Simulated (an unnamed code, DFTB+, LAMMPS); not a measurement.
**Ladder of methods for the elastic constant C44 of cubic BN**

Reference value: 480 GPa (measured, temperature not stated, no zero-point or thermal correction; as tabulated in Råsander and Moram (2015), arXiv:1505.02379).

```
level (code)                  value (GPa)  cell (Å³/atom)  difference (%)
----------------------------  -----------  --------------  --------------
Tersoff BNC.tersoff (LAMMPS)          346            5.33             -28
DFTB cp2k-nonscc (DFTB+)              315            6.34             -34
PBE (unnamed code)                          442            5.95            -7.9
PBE-D3(BJ) (unnamed code)                   458            5.86            -4.6
r²SCAN (unnamed code)                       468            5.88            -2.5
r²SCAN0 (unnamed code)                      495            5.78            +3.1
Hartree–Fock (unnamed code)                 526            5.83            +9.6
```

Leaving aside Tersoff BNC.tersoff (doubt noted below): The reference's temperature isn't stated, so close values are not ranked against it. Off by more than 25 %, or 35 % on the side where a correction would as a rule narrow the miss (bounds picked here): DFTB cp2k-nonscc (-34 %).

The measured value isn't corrected to a static lattice, so vibrations enter the comparison. A static lattice is as a rule stiffer than a warm one, by over a tenth in soft solids.  Tersoff BNC.tersoff: this potential was made for BN–C nanostructures (sheets and tubes with threefold-bonded atoms), so fourfold-bonded cubic BN lies outside its domain. DFTB cp2k-nonscc: this tight-binding set is not self-consistent in the charges. PBE-D3(BJ): the dispersion coefficients are held fixed in the derivatives. Each level is taken at its own relaxed cell. Cutoffs and k meshes differ between the levels. The unnamed code's density-functional and Hartree–Fock values are scalar-relativistic unless marked +SOC, with PAW data made under PBE.

Empirical potentials (Tersoff BNC.tersoff) are fitted to chosen data: where that held the value shown, agreement is built in, and what lay outside the fit can be far off.

Differences are worked out from the printed values.

The unnamed code is a first-principles code.
